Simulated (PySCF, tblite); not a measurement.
# C3H7NO2: geometry, infrared bands, NMR shifts and spin-spin couplings

Aim: predict the infrared bands, NMR shifts and spin-spin couplings of C3H7NO2 (`CC(C)[N+](=O)[O-]`).

The runs use tblite 0.8.0 and PySCF 2.14.0, with density-fitted response routines of our own; the level of theory stands in each step. All values are computed, except where a source is named. Atoms count from 0, in the outputs and in this text.

### Step 1. The molecule as given

13 atoms, charge 0, multiplicity 1; geometry from: force field or distance geometry start.

Bonds of the start (Å): C0–C1 1.52, C1–C2 1.54, C1–N3 1.51, N3–O4 1.23, N3–O5 1.24, C0–H6 1.09, C0–H7 1.10, C0–H8 1.09, C1–H9 1.08, C2–H10 1.09, C2–H11 1.09, C2–H12 1.09.

### Step 2. Optimising the geometry with GFN2-xTB

Job settings and geometry (Å):

```
{"job": {"kind": "relax", "xc": "GFN2-xTB", "basis": "xTB"}, "charge": 0, "multiplicity": 1}
C     -0.923200    -1.053200     0.026100
C     -0.163700     0.214400    -0.342300
C      1.353900    -0.016900    -0.400200
N     -0.442900     1.272700     0.702300
O     -0.990600     2.301400     0.324800
O     -0.117000     1.025300     1.877500
H     -0.600200    -1.472700     0.977300
H     -1.998500    -0.839300     0.114100
H     -0.790400    -1.819100    -0.743000
H     -0.524800     0.606500    -1.283500
H      1.585000    -0.731900    -1.196600
H      1.741600    -0.410100     0.539000
H      1.866500     0.923300    -0.613300
```

Launch:

```sh
$ OMP_NUM_THREADS=1 python probes_run.py task.json out
```

This one command runs all jobs of the session in turn.

**Question.** This job is followed by: GFN2-xTB harmonic vibrations, gas phase; GIAO PBE0/pcSseg-1 NMR shielding, non-relativistic, gas phase; B3LYP/pcJ-1 indirect spin-spin coupling, non-relativistic, gas phase. Predict these results of the whole session: strongest single infrared mode (GFN2-xTB); zero-point energy (GFN2-xTB); 13C shifts against TMS (PBE0/pcSseg-1, means over atoms taken as alike); 1H shifts against TMS (PBE0/pcSseg-1, means over atoms taken as alike); 15N shifts against NH3 (PBE0/pcSseg-1); 17O shifts against H2O (PBE0/pcSseg-1, means over atoms taken as alike); largest coupling of the table (B3LYP/pcJ-1).

As calculated:

| quantity | value |
| --- | --- |
| strongest single infrared mode (GFN2-xTB) | 1706 cm⁻¹, 444 km/mol |
| zero-point energy (GFN2-xTB) | 65.9 kcal/mol |
| 13C shifts against TMS (PBE0/pcSseg-1, means over atoms taken as alike) | 77.9, 24.3 ppm |
| 1H shifts against TMS (PBE0/pcSseg-1, means over atoms taken as alike) | 4.47, 1.56 ppm |
| 15N shifts against NH3 (PBE0/pcSseg-1) | 426.2 ppm |
| 17O shifts against H2O (PBE0/pcSseg-1, means over atoms taken as alike) | 656.5 ppm |
| measured, and computed on the same scale | C1 δ 78.8, 77.9; C0 δ 20.8, 24.3; H9 δ 4.44, 4.47; H6 δ 1.53, 1.56 ppm |
| largest coupling of the table (B3LYP/pcJ-1) | 1J(C,H) C1–H9, 156.6 Hz |

In words: Over 33 steps the energy fell by 0.102 eV; of the close pairs, N3–O5 changed most, 1.244 to 1.206 Å. No mode is imaginary among the 33: a minimum at this level. The strongest single mode, at 1706 cm⁻¹, moves mainly N3. GFN2-xTB is a fitted tight-binding method: band positions and strengths are rough. Its intensities can rank the bands wrongly. C1 (sp3 CH bonded to N) lies farthest downfield among carbon, at 77.9 ppm; pulled downfield by the heteroatom. The most deshielded hydrogen is H9 (hydrogen on an sp3 CH bonded to N), at 4.47 ppm: its carbon carries N, hence the downfield position. At PBE0/pcSseg-1: Shielding is most anisotropic at O4, O5 (span 871 ppm, paramagnetic term -719 ppm). 2 measured 13C shifts can be compared: mean absolute error 2.2 ppm, mean signed error +1.3 ppm. 2 measured 1H shifts can be compared: mean absolute error 0.03 ppm, mean signed error +0.03 ppm. Vibration, temperature and solvent are missing from the calculation, and it holds one conformer, so part of the miss against the measured shifts is not the functional's. Of the pairs tabulated at B3LYP/pcJ-1, C1–H9 couples most strongly (156.6 Hz; Fermi contact 155.6 Hz). Couplings across rotatable bonds belong to this one conformer; where others are populated, the observed values are averages.

**Sources of the measured values.**

Pretsch, Buehlmann, Badertscher, Structure Determination of Organic Compounds, 4th ed. (2009) reports, for a solution: 13C shift of C1 against TMS 78.8 ppm; 13C shift of C0, C2 against TMS 20.8 ppm; 1H shift of H9 against TMS 4.44 ppm; 1H shift of H6, H7, H8, H10, H11, H12 against TMS 1.53 ppm.

Wall-clock times with 13 atoms in the input, where recorded: PBE0/pcSseg-1 NMR shielding, 14 s; B3LYP/pcJ-1 indirect spin-spin coupling, 39 s. They ran on one thread (processor not recorded). Each time covers all that its run computed.
